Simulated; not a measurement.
fcc Al, work function of the (110) face

Reference value: 4.23 ± 0.1 eV (measured, temperature not stated, our sources range from 4.06 to 4.23; as tabulated in Patra et al. (2017), arXiv:1702.08515).

Q: What do LDA, PBE, PBEsol, r²SCAN, HSE06 give, and how far is each from the reference?

A: 
```json
[
 {"level (code)": "LDA", "value (eV)": "4.19", "difference (eV)": "-0.040"},
 {"level (code)": "PBE", "value (eV)": "4.04", "difference (eV)": "-0.19"},
 {"level (code)": "PBEsol", "value (eV)": "4.08", "difference (eV)": "-0.15"},
 {"level (code)": "r²SCAN", "value (eV)": "4.07", "difference (eV)": "-0.16"},
 {"level (code)": "HSE06", "value (eV)": "4.16", "difference (eV)": "-0.070"}
]
```

Any of these levels can be the nearest once the reference is moved by up to 0.17 eV (a margin picked here for doubts on the reference and the settings, and for temperature and zero-point motion) and values within 0.033 eV count as equal. Within the reference's own bar: LDA, HSE06.

Computed faces are unreconstructed. The HSE06 slab has 8 atomic layers, the others 12; work functions of thin Al slabs oscillate with thickness, so small differences between HSE06 and the other levels may come from the slab. HSE06: exact exchange on metals is sensitive to the k mesh and can open a false gap. Values are at the level's own equilibrium cell; HSE06 at the r²SCAN cell. The program's density-functional and Hartree–Fock values are scalar-relativistic unless marked +SOC, with PAW data made under PBE.

Differences are worked out from the printed values.

The program is an electronic-structure code.
